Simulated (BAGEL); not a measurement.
# C3H3N (acrylonitrile) at PBE0/6-311+G(d,p) (density fitting with cc-pvqz-jkfit)

Aim: the energy change on altering one bond length of C3H3N (acrylonitrile) at PBE0/6-311+G** (density fitting with cc-pvqz-jkfit), from 2 runs. 

The results are computed with BAGEL 1.2.2.

1 further run of the same task is left out (set aside as unsound or not needed). Runs told in other sessions of the task aren't counted.

**What was measured.**

From NIST CCCBDB, for the gas: dipole moment 3.87 D.

The runs below are set against these values where they give the same quantity.

## 1. The molecule

C3H3N: 7 atoms, total charge 0, spin state singlet. As SMILES, `C=CC#N`. Geometry: relaxed at PBE0-D4/def2-TZVP.

Bond lengths: C1–C2 1.329 Å, C2–C3 1.423 Å, C3–N4 1.152 Å, C1–H5 1.083 Å, C1–H6 1.083 Å, C2–H7 1.085 Å. Angles: C1–C2–C3 122.7°, C2–C3–N4 178.9°, C1–C2–H7 121.5°, C3–C2–H7 115.8°, C2–C1–H5 121.6°, C2–C1–H6 120.6°, H5–C1–H6 117.9°.

## 2. The energy at PBE0/6-311+G(d,p) (density fitting with cc-pvqz-jkfit)

The input, job.json:

```json
{ "bagel": [

{
  "title": "molecule",
  "basis": "6-311+gss.json",
  "df_basis": "cc-pvqz-jkfit",
  "angstrom": true,
  "geometry": [
    { "atom": "C", "xyz": [      -0.540840,       0.829550,      -0.350560 ] },
    { "atom": "C", "xyz": [       0.371580,       0.105220,       0.289410 ] },
    { "atom": "C", "xyz": [       0.413320,      -1.315880,       0.218830 ] },
    { "atom": "N", "xyz": [       0.465120,      -2.465750,       0.175380 ] },
    { "atom": "H", "xyz": [      -1.304630,       0.366690,      -0.963300 ] },
    { "atom": "H", "xyz": [      -0.540500,       1.909410,      -0.272510 ] },
    { "atom": "H", "xyz": [       1.135950,       0.570750,       0.902750 ] }
  ]
},

{ "title": "ks", "xc_func": "pbe0" },

{ "title": "print", "file": "orbitals.molden", "orbitals": true }

]}
```

The basis set 6-311+G** is read from a file made from the Basis Set Exchange's data (not shown).

Run with:

```bash
$ BAGEL_NUM_THREADS=1 BAGEL job.json > job.out
```

Log:

```text
* using 1 threads per process

  ===============================================================
  ===============================================================

  *** Geometry ***

  { "atom" : "C", "xyz" : [     -1.022039,      1.567622,     -0.662462 ] },
  { "atom" : "C", "xyz" : [      0.702184,      0.198837,      0.546906 ] },
  { "atom" : "C", "xyz" : [      0.781062,     -2.486653,      0.413529 ] },
  { "atom" : "N", "xyz" : [      0.878949,     -4.659592,      0.331420 ] },
  { "atom" : "H", "xyz" : [     -2.465393,      0.692944,     -1.820373 ] },
  { "atom" : "H", "xyz" : [     -1.021397,      3.608262,     -0.514969 ] },
  { "atom" : "H", "xyz" : [      2.146634,      1.078561,      1.705950 ] },

  Number of auxiliary basis functions:      577

  Since a DF basis is specified, we compute 2- and 3-index integrals:
    o Being stored without compression. Storage requirement is 0.052 GB

  Number of basis functions:      106
  Number of electrons      :       28

    * METHOD: MOLECULE                             0.38

  *** Kohn-Sham DFT ***

    * Removing 11920 points whose weight is below 1.00e-10
    * Grid points: 92422

  === Nuclear Repulsion ===
    90.5293706543

       - DIIS with orbital gradients will be used.

  === KS iteration (pbe0 / 6-311+gss.json) ===
      0       -127.20776230          0.20147871           0.35
      1       -120.89409158          0.18131909           0.34
      2       -124.15263162          0.17897517           0.34
      3       -154.56420393          0.18166398           0.34
      4       -169.61435278          0.05153426           0.35
      5       -169.59560037          0.05494206           0.33
      6       -170.62342404          0.01167922           0.34
      7       -170.66091573          0.00414073           0.34
      8       -170.66558835          0.00085180           0.34
      9       -170.66579422          0.00034675           0.34
     10       -170.66582594          0.00010559           0.34
     11       -170.66582880          0.00002927           0.34
     12       -170.66582901          0.00001286           0.34
     13       -170.66582907          0.00000221           0.34
     14       -170.66582907          0.00000068           0.33
     15       -170.66582907          0.00000015           0.33
     16       -170.66582907          0.00000004           0.34
     17       -170.66582907          0.00000001           0.34
    * SCF iteration converged.

    * Permanent dipole moment:
           (    0.190080,    -1.582397,     0.030308) a.u.

    * METHOD: KS                                   6.63

    * METHOD: PRINT                                0.03

  ===============================================================
```

Wall time 7.2 s (1 thread of Arm Neoverse V1, shared host); peak memory 0.47 GiB.

## 3. The distorted shape at the same level

The input, input.json:

```json
{ "bagel" : [

{
  "title" : "molecule",
  "basis" : "6-311+gss.json",
  "df_basis" : "cc-pvqz-jkfit",
  "angstrom" : "true",
  "geometry" : [
    { "atom" : "C", "xyz" : [      -0.814541,       1.046829,      -0.542533 ] },
    { "atom" : "C", "xyz" : [       0.371580,       0.105220,       0.289410 ] },
    { "atom" : "C", "xyz" : [       0.413320,      -1.315880,       0.218830 ] },
    { "atom" : "N", "xyz" : [       0.465120,      -2.465750,       0.175380 ] },
    { "atom" : "H", "xyz" : [      -1.578331,       0.583969,      -1.155273 ] },
    { "atom" : "H", "xyz" : [      -0.814201,       2.126689,      -0.464483 ] },
    { "atom" : "H", "xyz" : [       1.135950,       0.570750,       0.902750 ] }
  ]
},

{ "title" : "ks", "xc_func" : "pbe0" },

{ "title" : "print", "file" : "orbitals.molden", "orbitals" : "true" }

]}
```

The basis set 6-311+G** is read from a file made from the Basis Set Exchange's data (not shown).

Run with:

```bash
$ BAGEL_NUM_THREADS=1 BAGEL input.json > input.out
```

Log:

```text
* using 1 threads per process

  ===============================================================
  ===============================================================

  *** Geometry ***

  { "atom" : "C", "xyz" : [     -1.539259,      1.978220,     -1.025239 ] },
  { "atom" : "C", "xyz" : [      0.702184,      0.198837,      0.546906 ] },
  { "atom" : "C", "xyz" : [      0.781062,     -2.486653,      0.413529 ] },
  { "atom" : "N", "xyz" : [      0.878949,     -4.659592,      0.331420 ] },
  { "atom" : "H", "xyz" : [     -2.982613,      1.103541,     -2.183150 ] },
  { "atom" : "H", "xyz" : [     -1.538617,      4.018860,     -0.877746 ] },
  { "atom" : "H", "xyz" : [      2.146634,      1.078561,      1.705950 ] },

  Number of auxiliary basis functions:      577

  Since a DF basis is specified, we compute 2- and 3-index integrals:
    o Being stored without compression. Storage requirement is 0.052 GB

  Number of basis functions:      106
  Number of electrons      :       28

    * METHOD: MOLECULE                             0.38

  *** Kohn-Sham DFT ***

    * Removing 11159 points whose weight is below 1.00e-10
    * Grid points: 93183

  === Nuclear Repulsion ===
    84.5786122449

       - DIIS with orbital gradients will be used.

  === KS iteration (pbe0 / 6-311+gss.json) ===
      0       -122.77773185          0.18562808           0.36
      1       -106.16904236          0.17349556           0.35
      2       -125.99121172          0.17808067           0.34
      3       -153.40600524          0.13942905           0.34
      4       -168.27859042          0.07942427           0.34
      5       -166.15709937          0.08850015           0.35
      6       -170.35492713          0.02225389           0.34
      7       -170.51353024          0.01198160           0.35
      8       -170.50342484          0.01390375           0.35
      9       -170.57416469          0.00103838           0.35
     10       -170.57451314          0.00052513           0.35
     11       -170.57460155          0.00016895           0.35
     12       -170.57461017          0.00002897           0.36
     13       -170.57460970          0.00004798           0.36
     14       -170.57461028          0.00002339           0.36
     15       -170.57461048          0.00000363           0.35
     16       -170.57461049          0.00000058           0.35
     17       -170.57461049          0.00000038           0.36
     18       -170.57461049          0.00000015           0.35
     19       -170.57461049          0.00000006           0.35
     20       -170.57461049          0.00000001           0.35
     21       -170.57461049          0.00000000           0.35
    * SCF iteration converged.

    * Permanent dipole moment:
           (    0.277165,    -1.609925,     0.094378) a.u.

    * METHOD: KS                                   8.28

    * METHOD: PRINT                                0.03

  ===============================================================
```

Wall time 9 s (1 thread of Arm Neoverse V1, shared host); peak memory 0.47 GiB.

## 4. Summary of results

Level: PBE0/6-311+G** (density fitting with cc-pvqz-jkfit).

```
                                                         quantity          value
                                        first shape: total energy  -170.66583 Eh
                                       first shape: dipole moment         4.05 D
                                         first shape: HOMO energy       -8.50 eV
                                         first shape: LUMO energy       -1.76 eV
                                       first shape: HOMO–LUMO gap        6.74 eV
                                    distorted shape: total energy  -170.57461 Eh
                                   distorted shape: dipole moment         4.16 D
                                     distorted shape: HOMO energy       -7.47 eV
                                     distorted shape: LUMO energy       -3.24 eV
                                   distorted shape: HOMO–LUMO gap        4.23 eV
energy change with the C1–C2 bond stretched from 1.329 to 1.728 Å       2.482 eV
```

In words: With the C1–C2 bond stretched from 1.329 to 1.728 Å the energy rises by 2.48 eV (57 kcal/mol). The first shape isn't relaxed at this level, so the change isn't measured from a minimum. The measured dipole moment is 3.87 D (NIST CCCBDB); the computed value is 0.18 D (5 %) too high.
